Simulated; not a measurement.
**LiMg− (quintet): correlated methods under varied settings**

Aim: run LiMg− (quintet) at one geometry under a spread of methods and options, and see what each costs and gives.

Method: the settings change from run to run; program: unnamed code, Gaussian basis.

26 further runs of the same task are left out: 7 for a known fault of the program, 7 that didn't finish, 12 set aside as unsound or not needed.

## (1) The geometry

The geometry is a PBE0/def2-TZVPD stationary point (not a proven minimum) of the parent state, kept for this charge and spin.

2 atoms, charge -1, spin multiplicity 5.

Atoms are counted from 1 here; the program's logs count them from 0.

No contacts short enough for the rule that draws bonds.

## (2) CASCI(6,7)/def2-SVP

The input, in.yaml:

```yaml
crystal:
  periodic: [false, false, false]
  atoms:
    - {symbol: Li, position_ang: [0.000000, 0.000000, 0.000000]}
    - {symbol: Mg, position_ang: [0.000000, 0.000000, 2.940100]}
basis:
  gaussian: {orbitals: def2-SVP}
total_charge: -1
magnetization: {spin_polarized: false, initial_magnetization: 4}
correlation: {active_space: {window: {electrons: 6, orbitals: 7}, fixed_orbitals: true, states: [{multiplicity: 5, weights: [1, 1, 0.5, 0.5]}]}}
accuracy: high
```

On the command line:

```console
$ dft run in.yaml --threads 1 --pin off --events-out ev --progress --plain --max-ram 2393MiB
```

The program printed:

```text
Functional definition: HF
  name "HF"
  cite "Fock, Z. Phys. 61, 126 (1930) doi:10.1007/BF01340294"
  parent pbe
  exchange = exact_x
  correlation = 0
509 factors; integrals over basis functions are off by at most 3.5e-9 eV
mean field evaluation 1: about -5628.2817 eV, gradient 7.2e0 eV
mean field evaluation 2: about -5628.3322 eV, gradient 7.2e0 eV
mean field evaluation 4: about -5630.1696 eV, gradient 7.4e-1 eV
mean field evaluation 8: about -5630.2153 eV, gradient 1.6e-3 eV
mean field evaluation 16: about -5629.9534 eV, gradient 3.1e0 eV
mean field evaluation 32: about -5630.0192 eV, gradient 3.7e-4 eV
mean field evaluation 64: about -5630.0192 eV, gradient 3.7e-4 eV
mean field evaluation 96: about -5630.2153 eV, gradient 9.2e-5 eV
mean field -5630.21527689 eV, -206.9065951286 hartree, gradient 2.2e-8 eV, S^2 6.000000; 9 other end points of the search recorded, 0 dependent functions left out
reference -5630.21527689 eV, -206.9065951286 hartree; 10, 6 occupied and 17, 21 virtual orbitals, 509 factors
state -5630.21528588 eV, -206.9065954590 hartree
state -5629.95417133 eV, -206.8969996765 hartree
state -5629.75950170 eV, -206.8898456993 hartree
state -5628.33793924 eV, -206.8376042425 hartree
Total energy: -5629.73939256 eV, -206.8891067021 hartree
```

It took 0.36 s on 1 thread of Arm Neoverse V1, shared host.

From the report: 24 determinants; active occupations (of the averaged states) 2.00, 1.00, 0.83, 0.83, 0.67, 0.67, 0.00.

## (3) CISDT/6-31++G**

The input, in.yaml:

```yaml
crystal:
  periodic: [false, false, false]
  atoms:
    - {symbol: Li, position_ang: [0.000000, 0.000000, 0.000000]}
    - {symbol: Mg, position_ang: [0.000000, 0.000000, 2.940100]}
basis:
  gaussian: {orbitals: "6-31++G**"}
total_charge: -1
magnetization: {spin_polarized: false, initial_magnetization: 4}
hamiltonian: {pseudopotentials: {relativity: none}}
correlation: {active_space: {ras: {orbitals: [0, 4, 32], electrons: 4, max_holes: 3, max_particles: 3}, fixed_orbitals: true}}
accuracy: high
scf: {lower_state_search: off}
output: {forces: true}
```

Launched as before.

The program printed, cut to the lines that bear on the results:

```text
Functional definition: HF
  name "HF"
  cite "Fock, Z. Phys. 61, 126 (1930) doi:10.1007/BF01340294"
  parent pbe
[...]
666 factors; integrals over basis functions are off by at most 3.5e-9 eV
[...]
mean field -5632.21809609 eV, -206.9801973767 hartree, gradient 2.2e-8 eV, S^2 6.000000; 0 other end points of the search recorded, 0 dependent functions left out
reference -5632.21809609 eV, -206.9801973767 hartree; 10, 6 occupied and 32, 36 virtual orbitals, 666 factors
state -5632.75344479 eV, -206.9998710788 hartree
[...]
Total energy: -5632.75344479 eV, -206.9998710788 hartree
Atom 0 at     0.000000     0.000000     0.000000 Å, force     0.000000    -0.000000     0.037699 eV/Å
Atom 1 at     0.000000     0.000000     2.940100 Å, force    -0.000000     0.000000    -0.037699 eV/Å
Dipole moment:    -0.000000     0.000000     0.280295 e Å
Checks for a lower state left out: starts, cluster_reference, orbital_swaps, neighbouring_geometries, increment
```

Run time: 2.4 s. Hardware: 1 thread of Arm Neoverse V1, shared host.

From the report: 11,440 determinants.

## (4) BCCD(T) on ROHF/6-31++G**

The input, in.yaml:

```yaml
crystal:
  periodic: [false, false, false]
  atoms:
    - {symbol: Li, position_ang: [0.000000, 0.000000, 0.000000]}
    - {symbol: Mg, position_ang: [0.000000, 0.000000, 2.940100]}
basis:
  gaussian: {orbitals: "6-31++G**"}
total_charge: -1
magnetization: {spin_polarized: false, initial_magnetization: 4}
correlation: {method: bccd_t, electrons: all, diis_vectors: 12}
output: {forces: true}
```

Launched as before.

The program printed, cut to the lines that bear on the results:

```text
Functional definition: HF
  name "HF"
  cite "Fock, Z. Phys. 61, 126 (1930) doi:10.1007/BF01340294"
  parent pbe
[...]
359 factors; integrals over basis functions are off by at most 9.0e-4 eV
[...]
mean field -5632.21808166 eV, -206.9801968463 hartree, gradient 2.1e-6 eV, S^2 6.000000; 36 other end points of the search recorded, 0 dependent functions left out
[...]
determinant -5632.21808166 eV, -206.9801968463 hartree, with singles and doubles -5632.80757710 eV, -207.0018604045 hartree
determinant -5632.11792154 eV, -206.9765160299 hartree, with singles and doubles -5632.92192935 eV, -207.0060627722 hartree
determinant -5631.41414257 eV, -206.9506526299 hartree, with singles and doubles -5631.95750566 eV, -206.9706208552 hartree
determinant -5631.33762290 eV, -206.9478405840 hartree, with singles and doubles -5631.93673152 eV, -206.9698574194 hartree
[...]
determinant -5628.74512535 eV, -206.8525680561 hartree, with singles and doubles -5629.18136973 eV, -206.8685997414 hartree
determinant -5632.21808166 eV, -206.9801968463 hartree, with singles and doubles -5632.80749305 eV, -207.0018573156 hartree
determinant -5632.11792154 eV, -206.9765160299 hartree, with singles and doubles -5632.92195245 eV, -207.0060636210 hartree
reference -5632.11792154 eV, -206.9765160299 hartree; 10, 6 occupied and 32, 36 virtual orbitals, 359 factors
second order -0.58183331 eV of doubles, -0.00070096 eV of singles
cycle   1  -0.80277787 eV  change    1.3e-3 eV  update   5.2e-3
[...]
cycle  11  -0.80128608 eV  change   -5.7e-8 eV  update   7.7e-7
perturbative correction -0.03262599 eV, -0.0011989831 hartree
[...]
Total energy: -5632.95183362 eV, -207.0071617335 hartree
Atom 0 at     0.000000     0.000000     0.000000 Å, force     0.000000     0.000000     0.071563 eV/Å
Atom 1 at     0.000000     0.000000     2.940100 Å, force    -0.000000     0.000000    -0.071563 eV/Å
Dipole moment:    -0.000000    -0.000000     0.274894 e Å
```

It took 22 s on 1 thread of Arm Neoverse V1, shared host.

From the report: correlation -0.8339 eV; largest double amplitude 0.07.

## (5) CASSCF(4,9)/def2-SVP

The input, in.yaml:

```yaml
crystal:
  periodic: [false, false, false]
  atoms:
    - {symbol: Li, position_ang: [0.000000, 0.000000, 0.000000]}
    - {symbol: Mg, position_ang: [0.000000, 0.000000, 2.940100]}
basis:
  gaussian: {orbitals: def2-SVP, fitting: {mean_field: def2-universal-jkfit}}
total_charge: -1
magnetization: {spin_polarized: false, initial_magnetization: 4}
correlation: {active_space: {window: {electrons: 4, orbitals: 9}}}
accuracy: high
output: {forces: true}
```

Same command.

The program printed, cut to the lines that bear on the results:

```text
Functional definition: HF
  name "HF"
  cite "Fock, Z. Phys. 61, 126 (1930) doi:10.1007/BF01340294"
  parent pbe
[...]
163 factors; integrals over basis functions are off by at most 2.1e-1 eV
[...]
mean field -5630.21266472 eV, -206.9064991331 hartree, gradient 1.9e-8 eV, S^2 6.000000; 12 other end points of the search recorded, 0 dependent functions left out
reference -5630.21266472 eV, -206.9064991331 hartree; 10, 6 occupied and 17, 21 virtual orbitals, 163 factors
state -5630.43690341 eV, -206.9147397530 hartree
[...]
Total energy: -5630.43690341 eV, -206.9147397530 hartree
Atom 0 at     0.000000     0.000000     0.000000 Å, force     0.000000    -0.000000    -0.253996 eV/Å
Atom 1 at     0.000000     0.000000     2.940100 Å, force    -0.000000     0.000000     0.253996 eV/Å
Dipole moment:     0.307602    -0.000000     0.921543 e Å
```

Run time: 4 s. Hardware: 1 thread of Arm Neoverse V1, shared host.

From the report: 126 determinants; active occupations 1.00, 0.99, 0.98, 0.98, 0.02, 0.01, 0.01, 0.01, 0.00.

## (6) CASSCF(12,9)/def2-SVP

The input, in.yaml:

```yaml
crystal:
  periodic: [false, false, false]
  atoms:
    - {symbol: Li, position_ang: [0.000000, 0.000000, 0.000000]}
    - {symbol: Mg, position_ang: [0.000000, 0.000000, 2.940100]}
basis:
  gaussian: {orbitals: def2-SVP}
total_charge: -1
magnetization: {spin_polarized: false, initial_magnetization: 4}
hamiltonian: {pseudopotentials: {relativity: none}}
correlation: {active_space: {window: {electrons: 12, orbitals: 9}}}
output: {forces: true}
```

Launched as before.

The program printed, cut to the lines that bear on the results:

```text
Functional definition: HF
  name "HF"
  cite "Fock, Z. Phys. 61, 126 (1930) doi:10.1007/BF01340294"
  parent pbe
[...]
273 factors; integrals over basis functions are off by at most 1.7e-4 eV
[...]
mean field -5630.21521600 eV, -206.9065928909 hartree, gradient 1.3e-6 eV, S^2 6.000000; 11 other end points of the search recorded, 0 dependent functions left out
reference -5630.21521600 eV, -206.9065928909 hartree; 10, 6 occupied and 17, 21 virtual orbitals, 273 factors
state -5630.23916682 eV, -206.9074730675 hartree
[...]
Total energy: -5630.23916682 eV, -206.9074730675 hartree
Atom 0 at     0.000000     0.000000     0.000000 Å, force    -0.000000     0.000000    -0.346502 eV/Å
Atom 1 at     0.000000     0.000000     2.940100 Å, force     0.000000    -0.000000     0.346502 eV/Å
Dipole moment:    -0.000000     0.000000     1.092410 e Å
```

It took 12 s on 1 thread of Arm Neoverse V1, shared host.

From the report: 1,134 determinants; active occupations 2.00, 2.00, 2.00, 2.00, 1.00, 1.00, 1.00, 1.00, 0.00.

## (7) BCCD(T)/6-31G*

The input, in.yaml:

```yaml
crystal:
  periodic: [false, false, false]
  atoms:
    - {symbol: Li, position_ang: [0.000000, 0.000000, 0.000000]}
    - {symbol: Mg, position_ang: [0.000000, 0.000000, 2.940100]}
basis:
  gaussian: {orbitals: "6-31G*"}
total_charge: -1
magnetization: {spin_polarized: false, initial_magnetization: 4}
hamiltonian: {xc: {name: r2SCAN}}
correlation: {method: bccd_t, electrons: all}
scf: {omitted_lower_state_checks: [cluster_reference]}
```

The command is unchanged.

The program printed, cut to the lines that bear on the results:

```text
Functional definition: r2SCAN
  name "r2SCAN"
  cite "Furness, Kaplan, Ning, Perdew & Sun, J. Phys. Chem. Lett. 11, 8208 (2020) doi:10.1021/acs.jpclett.0c02405"
  cite "Furness, Kaplan, Ning, Perdew & Sun, J. Phys. Chem. Lett. 11, 9248 (2020) doi:10.1021/acs.jpclett.0c03077"
  parent r2scan
[...]
278 factors; integrals over basis functions are off by at most 1.0e-3 eV
[...]
mean field -5645.06409478 eV, -207.4522791213 hartree, gradient 1.7e-6 eV, S^2 6.000000; 13 other end points of the search recorded, 0 dependent functions left out
reference -5631.83593648 eV, -206.9661532703 hartree; 10, 6 occupied and 24, 28 virtual orbitals, 278 factors
second order -0.61937450 eV of doubles, -0.08401164 eV of singles
cycle   1  -0.81344018 eV  change   -1.1e-1 eV  update   5.5e-2
[...]
cycle  10  -0.88658606 eV  change   -7.2e-6 eV  update   1.8e-5
perturbative correction -0.03014325 eV, -0.0011077442 hartree
Total energy: -5632.75266580 eV, -206.9998424514 hartree
Checks for a lower state left out: cluster_reference
```

It took 15 s on 1 thread of Arm Neoverse V1, shared host.

From the report: correlation -0.9167 eV; largest double amplitude 0.11.

## (8) MRCISD+Q(6,6)/STO-3G

The input, in.yaml:

```yaml
crystal:
  periodic: [false, false, false]
  atoms:
    - {symbol: Li, position_ang: [0.000000, 0.000000, 0.000000]}
    - {symbol: Mg, position_ang: [0.000000, 0.000000, 2.940100]}
basis:
  gaussian: {orbitals: STO-3G}
total_charge: -1
magnetization: {spin_polarized: false, initial_magnetization: 4}
correlation: {method: fic_mrcisd_q, electrons: all, active_space: {window: {electrons: 6, orbitals: 6}}}
scf: {lower_state_search: off}
```

Same command.

The program printed, cut to the lines that bear on the results:

```text
Functional definition: HF
  name "HF"
  cite "Fock, Z. Phys. 61, 126 (1930) doi:10.1007/BF01340294"
  parent pbe
[...]
143 factors; integrals over basis functions are off by at most 3.9e-4 eV
[...]
mean field -5554.70541624 eV, -204.1316589321 hartree, gradient 5.4e-6 eV, S^2 6.000000; 0 other end points of the search recorded, 0 dependent functions left out
reference -5554.70541624 eV, -204.1316589321 hartree; 10, 6 occupied and 4, 8 virtual orbitals, 143 factors
state -5555.01422912 eV, -204.1430075961 hartree
contracted CI cycle   1: correlation 0.00000000 eV, 0.0000000000 hartree, residual 8.31e0 eV
contracted CI cycle   2: correlation -0.49095745 eV, -0.0180423536 hartree, residual 1.14e0 eV
contracted CI cycle   3: correlation -0.51527342 eV, -0.0189359490 hartree, residual 2.66e-1 eV
contracted CI cycle   4: correlation -0.51876322 eV, -0.0190641967 hartree, residual 1.14e-1 eV
contracted CI cycle   5: correlation -0.51894186 eV, -0.0190707615 hartree, residual 3.54e-2 eV
contracted CI cycle   6: correlation -0.51896189 eV, -0.0190714979 hartree, residual 9.36e-3 eV
contracted CI cycle   7: correlation -0.51896310 eV, -0.0190715420 hartree, residual 2.83e-3 eV
contracted CI cycle   8: correlation -0.51896319 eV, -0.0190715454 hartree, residual 5.60e-4 eV
state -5555.01422912 eV, -204.1430075961 hartree; corrected -5555.53689523 eV, -204.1622152216 hartree
WARN: 2 active orbitals are nearly empty or full. The corrections depend on them more than the energy does, and are more stable in an active space without them
Total energy: -5555.53689523 eV, -204.1622152216 hartree
Checks for a lower state left out: stability, starts, cluster_reference, orbital_swaps, neighbouring_geometries, increment
```

It took 0.76 s on 1 thread of Arm Neoverse V1, shared host.

From the report: 8 determinants; active occupations 2.00, 1.00, 1.00, 1.00, 1.00, 0.00. The report marks this result as in doubt.

## (9) MRCISD+Q(relaxed)(4,8)/6-31G*

The input, in.yaml:

```yaml
crystal:
  periodic: [false, false, false]
  atoms:
    - {symbol: Li, position_ang: [0.000000, 0.000000, 0.000000]}
    - {symbol: Mg, position_ang: [0.000000, 0.000000, 2.940100]}
basis:
  gaussian: {orbitals: "6-31G*"}
total_charge: -1
magnetization: {spin_polarized: false, initial_magnetization: 4}
correlation: {method: fic_mrcisd_q_relaxed, electrons: outside_noble_gas, active_space: {window: {electrons: 4, orbitals: 8}, states: [{multiplicity: 5, weights: [0.5, 1, 1, 0.5]}], root: 0}}
```

Launched as before.

The program printed, cut to the lines that bear on the results:

```text
Functional definition: HF
  name "HF"
  cite "Fock, Z. Phys. 61, 126 (1930) doi:10.1007/BF01340294"
  parent pbe
[...]
513 factors; integrals over basis functions are off by at most 2.2e-7 eV
[...]
mean field -5632.00766815 eV, -206.9724642926 hartree, gradient 8.0e-6 eV, S^2 6.000000; 15 other end points of the search recorded, 0 dependent functions left out
reference -5632.00069401 eV, -206.9722079976 hartree; 10, 6 occupied and 24, 28 virtual orbitals, 513 factors
state -5632.20383234 eV, -206.9796731936 hartree
state -5632.04043456 eV, -206.9736684361 hartree
state -5632.04043455 eV, -206.9736684357 hartree
state -5631.02093646 eV, -206.9362025718 hartree
contracted CI cycle   1: correlation 0.00000000 eV, 0.0000000000 hartree, residual 2.43e0 eV
contracted CI cycle   2: correlation -0.34320131 eV, -0.0126124157 hartree, residual 6.06e-1 eV
[...]
contracted CI cycle   9: correlation -0.32433952 eV, -0.0119192574 hartree, residual 2.92e-2 eV
contracted CI cycle  10: correlation -0.32436490 eV, -0.0119201902 hartree, residual 1.45e-2 eV
contracted CI cycle  11: correlation -0.32437994 eV, -0.0119207431 hartree, residual 1.69e-2 eV
contracted CI cycle  12: correlation -0.32438587 eV, -0.0119209610 hartree, residual 1.58e-2 eV
contracted CI cycle  13: correlation -0.32438000 eV, -0.0119207451 hartree, residual 3.92e-3 eV
contracted CI cycle  14: correlation -0.32438096 eV, -0.0119207803 hartree, residual 2.70e-3 eV
contracted CI cycle  15: correlation -0.32438158 eV, -0.0119208033 hartree, residual 2.18e-3 eV
contracted CI cycle  16: correlation -0.32438162 eV, -0.0119208048 hartree, residual 1.56e-3 eV
contracted CI cycle  17: correlation -0.32438153 eV, -0.0119208013 hartree, residual 8.87e-4 eV
state -5631.02093646 eV, -206.9362025718 hartree; corrected -5631.35288533 eV, -206.9484014678 hartree
Total energy: -5632.58223188 eV, -206.9935791201 hartree
```

Run time: 4.7 s. Hardware: 1 thread of Arm Neoverse V1, shared host.

From the report: 24 determinants; active occupations (of the averaged states) 1.00, 0.86, 0.80, 0.64, 0.64, 0.03, 0.03, 0.01.

## (10) MP2 on UHF/6-31G

The input, in.yaml:

```yaml
crystal:
  periodic: [false, false, false]
  atoms:
    - {symbol: Li, position_ang: [0.000000, 0.000000, 0.000000]}
    - {symbol: Mg, position_ang: [0.000000, 0.000000, 2.940100]}
basis:
  gaussian: {orbitals: 6-31G}
total_charge: -1
magnetization: {spin_polarized: true, initial_magnetization: 4}
hamiltonian: {pseudopotentials: {relativity: none}}
correlation: {method: mp2, electrons: outside_noble_gas}
output: {forces: true}
```

Launched as before.

The program printed, cut to the lines that bear on the results:

```text
Functional definition: HF
  name "HF"
  cite "Fock, Z. Phys. 61, 126 (1930) doi:10.1007/BF01340294"
  parent pbe
[...]
258 factors; integrals over basis functions are off by at most 8.3e-5 eV
[...]
mean field -5631.91142555 eV, -206.9689274423 hartree, gradient 4.7e-6 eV, S^2 6.000021; 14 other end points of the search recorded, 0 dependent functions left out
6 core orbitals not correlated: weight in the atoms' cores, before any rotation towards them, 1.000 or more for the frozen orbitals, at most 0.000 for the correlated occupied ones
reference -5631.91142555 eV, -206.9689274423 hartree; 4, 0 occupied and 12, 16 virtual orbitals, 258 factors
second order -0.14752742 eV of doubles, -0.00000000 eV of singles
[...]
Total energy: -5632.05895297 eV, -206.9743489751 hartree
Atom 0 at     0.000000     0.000000     0.000000 Å, force     0.000000     0.000000     0.207838 eV/Å
Atom 1 at     0.000000     0.000000     2.940100 Å, force    -0.000000    -0.000000    -0.207838 eV/Å
Dipole moment:    -0.492051    -0.000000    -0.039741 e Å
```

Wall time 0.48 s (1 thread of Arm Neoverse V1, shared host).

From the report: ⟨S²⟩ of the determinant 6.000 (pure quintet: 6.00).

## (11) All runs side by side

 † marks a result that the program doubts.

```csv
level,correlated,functions,energy (eV),time
"CASCI(6,7)/def2-SVP (mean of several states)",,27,-5629.7394,0.36 s
CISDT/6-31++G**,outside noble gas,42,-5632.7534,2.4 s
BCCD(T) on ROHF/6-31++G**,all,42,-5632.9518,22 s
"CASSCF(4,9)/def2-SVP",,27,-5630.4369,4 s
"CASSCF(12,9)/def2-SVP",,27,-5630.2392,12 s
BCCD(T)/6-31G* (on r2SCAN orbitals),all,34,-5632.7527,15 s
"MRCISD+Q(6,6)/STO-3G †",all,14,-5555.5369,0.76 s
"MRCISD+Q(relaxed)(4,8)/6-31G* (lowest root of an average)",outside noble gas,34,-5632.5822,4.7 s
MP2 on UHF/6-31G,outside noble gas,22,-5632.0590,0.48 s
```

## (12) Summary of results

| quantity | value |
| --- | --- |
| runs | 9 |
| quickest | CASCI(6,7)/def2-SVP (mean of several states), 0.36 s |
| slowest | BCCD(T) on ROHF/6-31++G**, 22 s |

**Reading.** Total energies in different bases, with other cores or another treatment of relativity can't be set against each other. BCCD(T) on ROHF/6-31++G** took 60 times as long as CASCI(6,7)/def2-SVP (mean of several states); the jobs differ in more than the method.
